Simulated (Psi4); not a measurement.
**TPSS/def2-TZVP run of CH4O (methanol)**

Aim: the energy change on altering one bond length of CH4O (methanol) at TPSS/def2-TZVP, from 2 runs. 

Program for the calculation: Psi4 1.11.

1 further run of the same task is left out (it didn't finish).

**Experimental background.**

From NIST CCCBDB, for the gas: dipole moment 1.7 D.

The results are compared with them further down.

**1. Starting point**

The species is CH4O (6 atoms), meant as a singlet with charge 0. SMILES: `CO`. The shape is that of a PBE0-D4/def2-TZVP optimisation.

Bond lengths: C1–O2 1.409 Å, C1–H3 1.090 Å, C1–H4 1.097 Å, C1–H5 1.097 Å, O2–H6 0.959 Å. Angles: C1–O2–H6 108.5°, O2–C1–H3 107.0°, O2–C1–H4 112.4°, O2–C1–H5 112.4°, H3–C1–H4 108.1°, H3–C1–H5 108.1°, H4–C1–H5 108.6°.

**2. The energy at TPSS/def2-TZVP**

job.json

```json
{
  "schema_name": "qcschema_input",
  "schema_version": 1,
  "molecule": {
    "schema_name": "qcschema_molecule",
    "schema_version": 2,
    "symbols": ["C", "O", "H", "H", "H", "H"],
    "geometry": [-0.16705179, -0.3919292, -0.52099749, -0.31180481, 0.59809832, 1.94660688, -1.63404618, -1.83001078, -0.68200216, 1.66069132, -1.29181678, -0.90555676, -0.51532831, 1.04766416, -1.97174024, 0.96772875, 1.86799427, 2.13368977],
    "molecular_charge": 0,
    "molecular_multiplicity": 1,
    "fix_symmetry": "c1",
    "fix_com": true,
    "fix_orientation": true
  },
  "driver": "energy",
  "model": {
    "method": "tpss",
    "basis": "def2-TZVP"
  },
  "keywords": {
    "reference": "rks",
    "puream": true,
    "e_convergence": 1e-09,
    "d_convergence": 1e-08,
    "scf_type": "pk",
    "dft_radial_points": 99,
    "dft_spherical_points": 590,
    "scf_properties": ["MAYER_INDICES", "QUADRUPOLE", "LOWDIN_CHARGES"]
  }
}
```

Command:

```console
psi4 --qcschema job.json -n 1 --memory 1600MB
```

stdout:

```text
Psi4 1.11 release

   => Loading Basis Set <=

    Name: DEF2-TZVP
    Role: ORBITAL
    Keyword: BASIS

         ---------------------------------------------------------
                                   SCF
                              RKS Reference
                        1 Threads,   1525 MiB Core
         ---------------------------------------------------------

  ==> Geometry <==

    Molecular point group: c1
    Full point group: C1

    Geometry (in Bohr), charge = 0, multiplicity = 1:

       Center              X                  Y                   Z               Mass
    ------------   -----------------  -----------------  -----------------  -----------------
         C           -0.167051790000    -0.391929200000    -0.520997490000    12.000000000000
         O           -0.311804810000     0.598098320000     1.946606880000    15.994914619570
         H           -1.634046180000    -1.830010780000    -0.682002160000     1.007825032230
         H            1.660691320000    -1.291816780000    -0.905556760000     1.007825032230
         H           -0.515328310000     1.047664160000    -1.971740240000     1.007825032230
         H            0.967728750000     1.867994270000     2.133689770000     1.007825032230

  Running in c1 symmetry.

  Rotational constants: A =      3.85312  B =      0.67204  C =      0.64201 [cm^-1]
  Rotational constants: A = 115513.48899  B =  20147.11691  C =  19246.87306 [MHz]
  Nuclear repulsion =   40.458002640286594

  Charge       = 0
  Multiplicity = 1
  Electrons    = 18
  Nalpha       = 9
  Nbeta        = 9

  ==> Algorithm <==

  SCF Algorithm Type is PK.
  DIIS enabled.
  MOM disabled.
  Fractional occupation disabled.
  Guess Type is SAD.
  Energy threshold   = 1.00e-09
  Density threshold  = 1.00e-08
  Integral threshold = 1.00e-12

  ==> Primary Basis <==

  Basis Set: DEF2-TZVP
    Blend: DEF2-TZVP
    Number of shells: 38
    Number of basis functions: 86
    Number of Cartesian functions: 96
    Spherical Harmonics?: true
    Max angular momentum: 3

  ==> DFT Potential <==

   => LibXC <=

    Version 7.1.2

   => Composite Functional: TPSS <=

    TPSS Meta-GGA XC Functional

    Deriv               =              1
    GGA                 =           TRUE
    Meta                =           TRUE

    Exchange Hybrid     =          FALSE
    MP2 Hybrid          =          FALSE

   => Exchange Functionals <=

    1.0000   XC_MGGA_X_TPSS

   => Correlation Functionals <=

    1.0000   XC_MGGA_C_TPSS

   => LibXC Density Thresholds  <==

    XC_MGGA_C_TPSS:  1.00E-15
    XC_MGGA_X_TPSS:  1.00E-15

   => Molecular Quadrature <=

    Radial Scheme          =       TREUTLER
    Pruning Scheme         =           NONE
    Nuclear Scheme         =       TREUTLER

    Blocking Scheme        =         OCTREE
    BS radius alpha        =              1
    Pruning alpha          =              1
    Radial Points          =             99
    Spherical Points       =            590
    Total Points           =         336116
    Total Blocks           =           2477
    Max Points             =            256
    Max Functions          =             86
    Weights Tolerance      =       1.00E-15

  ==> Integral Setup <==

  Using in-core PK algorithm.
   Calculation information:
      Number of atoms:                   6
      Number of AO shells:              38
      Number of primitives:             64
      Number of atomic orbitals:        96
      Number of basis functions:        86

      Integral cutoff                 1.00e-12
      Number of threads:                 1

  Performing in-core PK
  Using 13998822 doubles for integral storage.
  We computed 273230 shell quartets total.
  Whereas there are 274911 unique shell quartets.

  ==> DiskJK: Disk-Based J/K Matrices <==

    J tasked:                  Yes
    K tasked:                   No
    wK tasked:                  No
    Memory [MiB]:              417
    Schwarz Cutoff:          1E-12

  Cached 33.3% of DFT collocation blocks in 0.629 [GiB].

  Minimum eigenvalue in the overlap matrix is 1.6548915088E-03.
  Reciprocal condition number of the overlap matrix is 2.4011760033E-04.
    Using symmetric orthogonalization.

  ==> Pre-Iterations <==

  SCF Guess: Superposition of Atomic Densities via on-the-fly atomic UHF (no occupation information).

   -------------------------
    Irrep   Nso     Nmo
   -------------------------
     A         86      86
   -------------------------
    Total      86      86
   -------------------------

  ==> Iterations <==

                        Total Energy        Delta E     RMS |[F,P]|

   @RKS iter SAD:  -115.31339531762124   -1.15313e+02   0.00000e+00
   @RKS iter   1:  -115.50651176176436   -1.93116e-01   9.37439e-03 ADIIS/DIIS
   @RKS iter   2:  -115.05038313848902    4.56129e-01   1.50226e-02 ADIIS/DIIS
   @RKS iter   3:  -115.77177939741493   -7.21396e-01   2.10757e-03 ADIIS/DIIS
   @RKS iter   4:  -115.78219885963732   -1.04195e-02   9.76788e-04 ADIIS/DIIS
   @RKS iter   5:  -115.78502870405725   -2.82984e-03   1.11100e-04 ADIIS/DIIS
   @RKS iter   6:  -115.78506420615133   -3.55021e-05   1.67115e-05 DIIS
   @RKS iter   7:  -115.78506501224943   -8.06098e-07   2.91183e-06 DIIS
   @RKS iter   8:  -115.78506504038121   -2.81318e-08   6.78924e-07 DIIS
   @RKS iter   9:  -115.78506504203612   -1.65491e-09   4.42281e-08 DIIS
   @RKS iter  10:  -115.78506504204401   -7.88702e-12   1.11664e-08 DIIS
   @RKS iter  11:  -115.78506504204454   -5.25802e-13   7.84904e-10 DIIS
  Energy and wave function converged.

  ==> Post-Iterations <==

   Electrons on quadrature grid:
      Ntotal   =   18.0000001819 ; deviation = 1.819e-07

    Orbital Energies [Eh]
    ---------------------

    Doubly Occupied:

       1A    -18.878718     2A    -10.025590     3A     -0.954605
       4A     -0.631310     5A     -0.464795     6A     -0.397000
       7A     -0.384203     8A     -0.294909     9A     -0.230999

    Virtual:

      10A      0.017978    11A      0.059867    12A      0.104964
      13A      0.109079    14A      0.126852    15A      0.205492
      16A      0.215173    17A      0.286370    18A      0.354597
      19A      0.365441    20A      0.422121    21A      0.432417
      22A      0.450604    23A      0.481104    24A      0.484189
      25A      0.557018    26A      0.665366    27A      0.717151
      28A      0.749893    29A      0.874429    30A      0.898512
      31A      0.987417    32A      1.252462    33A      1.389828
      34A      1.428186    35A      1.474218    36A      1.480890
      37A      1.514875    38A      1.534101    39A      1.564328
      40A      1.645943    41A      1.823140    42A      1.913252
      43A      1.947917    44A      1.970536    45A      1.999972
      46A      2.143799    47A      2.202053    48A      2.235343
      49A      2.274758    50A      2.342159    51A      2.388554
      52A      2.489612    53A      2.531265    54A      2.579596
      55A      2.717932    56A      2.733882    57A      2.755999
      58A      2.860073    59A      2.961336    60A      3.043177
      61A      3.183663    62A      3.314497    63A      3.330046
      64A      3.384627    65A      3.507275    66A      3.553790
      67A      3.575068    68A      3.899498    69A      4.175095
      70A      4.227763    71A      4.415219    72A      4.461030
      73A      5.247913    74A      5.326613    75A      5.456725
      76A      5.723086    77A      5.728554    78A      5.881504
      79A      6.250741    80A      6.388679    81A      6.612021
      82A      6.675238    83A      6.901467    84A      7.136386
      85A     22.251386    86A     43.511927

    Final Occupation by Irrep:
              A
    DOCC [     9 ]
    NA   [     9 ]
    NB   [     9 ]

  @RKS Final Energy:  -115.78506504204454

   => Energetics <=

    Nuclear Repulsion Energy =             40.4580026402865940
    One-Electron Energy =                -237.3085602555993319
    Two-Electron Energy =                  96.6129112595584019
    DFT Exchange-Correlation Energy =     -15.5474186862901984
    Empirical Dispersion Energy =           0.0000000000000000
    VV10 Nonlocal Energy =                  0.0000000000000000
    Total Energy =                       -115.7850650420445362

Computation Completed

Properties will be evaluated at   0.000000,   0.000000,   0.000000 [a0]

Properties computed using the SCF density matrix

 Multipole Moments:

 ------------------------------------------------------------------------------------
     Multipole            Electronic (a.u.)      Nuclear  (a.u.)        Total (a.u.)
 ------------------------------------------------------------------------------------

 L = 1.  Multiply by 2.5417464519 to convert [e a0] to [Debye]
 Dipole X            :          3.4513628           -3.0177036            0.4336592
 Dipole Y            :         -2.0164045            2.2270422            0.2106377
 Dipole Z            :        -11.4398012           11.0212607           -0.4185405
 Magnitude           :                                                    0.6384393

 L = 2.  Multiply by 1.3450342976 to convert [e a0^2] to [Debye ang]
 Quadrupole XX       :        -17.2482492            7.5752805           -9.6729687
 Quadrupole XY       :          0.0945494            1.0137494            1.1082988
 Quadrupole XZ       :          2.8665949           -1.6419905            1.2246044
 Quadrupole YY       :        -22.2644763           13.3881566           -8.8763197
 Quadrupole YZ       :        -14.0773666           14.8771466            0.7997800
 Quadrupole ZZ       :        -52.6697840           41.6684087          -11.0013754
 Traceless XX        :         13.4792540          -13.3020014            0.1772526
 Traceless YY        :          8.4630269           -7.4891253            0.9739016
 Traceless ZZ        :        -21.9422809           20.7911267           -1.1511541

 ------------------------------------------------------------------------------------
  Lowdin Charges: (a.u.)
   Center  Symbol    Alpha    Beta     Spin     Total
       1     C     3.19417  3.19417  0.00000 -0.38833
       2     O     4.03295  4.03295  0.00000 -0.06590
       3     H     0.44618  0.44618  0.00000  0.10765
       4     H     0.45443  0.45443  0.00000  0.09114
       5     H     0.45444  0.45444  0.00000  0.09113
       6     H     0.41784  0.41784  0.00000  0.16432

  Total alpha =  9.00000, Total beta =  9.00000, Total charge = -0.00000

  Mayer Bond Indices:

  Irrep: 1 Size: 6 x 6

                 1                   2                   3                   4                   5

    1     0.00000000000000     1.03097166979194     0.96905644538030     0.96739556006765     0.96734629121068
    2     1.03097166979194     0.00000000000000    -0.01407664089206     0.00657543806380     0.00655598007910
    3     0.96905644538030    -0.01407664089206     0.00000000000000    -0.00545505665529    -0.00546262138918
    4     0.96739556006765     0.00657543806380    -0.00545505665529     0.00000000000000    -0.01237683936934
    5     0.96734629121068     0.00655598007910    -0.00546262138918    -0.01237683936934     0.00000000000000
    6     0.01187608257233     0.90156601209613     0.00993960608273    -0.00195940965826    -0.00193254895422

                 6

    1     0.01187608257233
    2     0.90156601209613
    3     0.00993960608273
    4    -0.00195940965826
    5    -0.00193254895422
    6     0.00000000000000

  Atomic Valences:

 #  #
 Irrep: 1
      1:    3.946646049022899
      2:    1.931592459138908
      3:    0.954001732526485
      4:    0.954179692448561
      5:    0.954130261577038
      6:    0.919489742138705

	total time  =         66 seconds =       1.10 minutes

    Psi4 run time: 0:01:06.34
```

The result, in JSON:

```text
{
 "driver": "energy",
 "model": {
  "method": "tpss",
  "basis": "def2-TZVP"
 },
 "success": true,
 "return_result": -115.78506504204454,
 "properties": {
  "calcinfo_nbasis": 86,
  "calcinfo_nmo": 86,
  "calcinfo_nalpha": 9,
  "calcinfo_nbeta": 9,
  "calcinfo_natom": 6,
  "nuclear_repulsion_energy": 40.458002640286594,
  "return_energy": -115.78506504204454,
  "scf_one_electron_energy": -237.30856025559933,
  "scf_two_electron_energy": 96.6129112595584,
  "scf_xc_energy": -15.547418686290198,
  "scf_dipole_moment": [0.4336591523260003, 0.21063773930457907, -0.4185405124654995],
  "scf_total_energy": -115.78506504204454,
  "scf_iterations": 11
 }
}
```

Run time: 70 s. Hardware: 1 thread of Intel Xeon Platinum 8259CL at 2.50GHz (Skylake/Cascade Lake), shared host; peak memory 0.98 GiB.

(Continued in part 2 of 2.)
